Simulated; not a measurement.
# BH₂+ (singlet): trial inputs and their diagnosis at angle H2–B1–H3 = 142.4°

2 inputs are run for BH₂+ (singlet) as typed; the log has to tell whether the result can be used and what must change.

Computed with an electronic-structure code, Gaussian basis. Level: the settings change from run to run.

7 further runs of the same task are left out: 1 for a known fault of the program, 4 that didn't finish, 2 set aside as unsound or not needed.

### Step 1. The geometry

The geometry derives from a PBE0/def2-TZVP stationary point (not a proven minimum). One angle is set to the value named; bond lengths are kept.

3 atoms, charge 1, spin multiplicity 1.

Atoms are counted from 1 here; the program's logs count them from 0.

Bond lengths: B1–H2 1.179 Å, B1–H3 1.179 Å. Angles: H2–B1–H3 142.4°.

### Step 2. Try 1

The input, in.yaml:

```yaml
crystal:
  periodic: [false, false, false]
  atoms:
    - {symbol: B, position_ang: [-0.059723, 0.000000, 0.000000]}
    - {symbol: H, position_ang: [0.320287, 0.000000, -1.116271]}
    - {symbol: H, position_ang: [0.320287, 0.000000, 1.116271]}
basis:
  gaussian: {orbitals: "6-31G*"}
total_charge: 1
correlation: {active_space: {ras: {orbitals: [2, 0, 16], electrons: 5, max_holes: 2, max_particles: 2}, fixed_orbitals: true}}
output: {forces: true}
```

On the command line:

```bash
dft run in.yaml --threads 1 --pin off --events-out ev --progress --plain --max-ram 2393MiB
```

Log:

```text
Functional definition: HF
  name "HF"
  cite "Fock, Z. Phys. 61, 126 (1930) doi:10.1007/BF01340294"
  parent pbe
  exchange = exact_x
  correlation = 0
203 factors; integrals over basis functions are off by at most 6.4e-4 eV
mean field evaluation 1: about -692.2626 eV, gradient 8.3e0 eV
mean field evaluation 2: about -692.2621 eV, gradient 8.3e0 eV
mean field evaluation 4: about -692.5798 eV, gradient 2.8e-1 eV
mean field evaluation 8: about -692.5803 eV, gradient 5.0e-4 eV
mean field -692.58027680 eV, -25.4518557246 hartree, gradient 1.7e-6 eV, S^2 0.000000; 0 other end points of the search recorded, 0 dependent functions left out
reference -692.58027680 eV, -25.4518557246 hartree; 3, 3 occupied and 16, 16 virtual orbitals, 203 factors
Error: 5 electrons in 18 orbitals form no window around the highest filled level of the reference
```

It took 0.53 s on 1 thread of Intel Xeon at 2.50GHz, shared host.

**Diagnosis.** The run stopped with an error. The electron count of the restricted space is wrong. Fix: count the correlated electrons again.

### Step 3. Try 2

The input, in.yaml:

```yaml
crystal:
  periodic: [false, false, false]
  atoms:
    - {symbol: B, position_ang: [-0.059723, 0.000000, 0.000000]}
    - {symbol: H, position_ang: [0.320287, 0.000000, -1.116271]}
    - {symbol: H, position_ang: [0.320287, 0.000000, 1.116271]}
basis:
  gaussian: {orbitals: cc-pVDZ}
total_charge: 1
correlation: {method: fic_mrcisd_q, electrons: outside_noble_gas, active_space: {window: {electrons: 2, orbitals: 2}, states: [{multiplicity: 1, irrep: Sigma, weights: [1]}]}}
scf: {lower_state_search: off}
```

Same command.

Log:

```text
Functional definition: HF
  name "HF"
  cite "Fock, Z. Phys. 61, 126 (1930) doi:10.1007/BF01340294"
  parent pbe
  exchange = exact_x
  correlation = 0
these checks for a lower state are left out or cut short: stability, starts, cluster_reference, orbital_swaps, neighbouring_geometries, increment
the irreps are read with x along [0.000, 1.000, 0.000], y along [0.000, 0.000, 1.000] and z along [1.000, 0.000, 0.000] of the geometry given
406 factors; integrals over basis functions are off by at most 2.1e-7 eV
mean field evaluation 1: about -692.3010 eV, gradient 8.0e0 eV
mean field evaluation 2: about -692.3005 eV, gradient 8.0e0 eV
mean field evaluation 4: about -692.6112 eV, gradient 2.4e-1 eV
mean field evaluation 8: about -692.6116 eV, gradient 2.0e-5 eV
mean field -692.61162986 eV, -25.4530079282 hartree, gradient 6.0e-7 eV, S^2 0.000000; 0 other end points of the search recorded, 0 dependent functions left out
reference -692.61162986 eV, -25.4530079282 hartree; 3, 3 occupied and 21, 21 virtual orbitals, 406 factors
Error: the irrep Sigma is not accepted for these orbitals, which take A1, B1, B2, A2, or 1 to 4
```

Run time: 0.42 s. Hardware: 1 thread of Intel Xeon at 2.50GHz, shared host.

What is wrong: The run stopped with an error. The symmetry label isn't in the molecule's group. To mend it, name an irrep that the log lists.

### Step 4. Summary

| try | level | ended | cause | time |
| --- | --- | --- | --- | --- |
| 1 | CISD/6-31G* | stopped by an error | the electron count of the restricted space is wrong | 0.53 s |
| 2 | MRCISD+Q(2,2)/cc-pVDZ | stopped by an error | the symmetry label isn't in the molecule's group | 0.42 s |

2 stopped by an error.
